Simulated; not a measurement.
According to r²SCAN in a plane-wave PAW code, HfS₂ in the CdI2 type structure (P-3m1) relaxes to a = 3.648 Å, c = 6.133 Å. Hf has 6 nearest neighbours from 2.55 Å (octahedral); S has 3 nearest neighbours from 2.55 Å (trigonal pyramidal). Its formation energy from the elements is -1.80 eV/atom, with no fitted shifts.

It is gapped at this level: 1.55 eV (indirect).

Measured, for comparison: gap (eV) 1.80 [fundamental, indirect; temperature not stated; as given in Miłosz Rybak, Tomasz Woźniak, Magdalena Birowska et al., Nanomaterials (2022), arXiv:2210.12074] against 1.55 (no spin–orbit coupling); a (Å) 3.635 [temperature not stated; as given in Torbjörn Björkman, The Journal of Chemical Physics (2014), arXiv:1406.2436] against 3.648; c (Å) 5.830 [temperature not stated; as given in Torbjörn Björkman, The Journal of Chemical Physics (2014), arXiv:1406.2436] against 6.133. The calculation is for a static lattice.

Symmetry was held in the r²SCAN relaxation. No spin polarisation was allowed. A crystal of weakly bound layers computed without a dispersion correction: the cell and the soft elastic constants depend strongly on that. The references are the lowest solids computed at this level, not always the standard phases. Spin–orbit coupling is left out wherever it is not named.

Potentials: the earlier of the program's two PAW sets. The files were generated under PBE; for other functionals the program regenerates the frozen cores, and for LDA and PBEsol the local potential too.
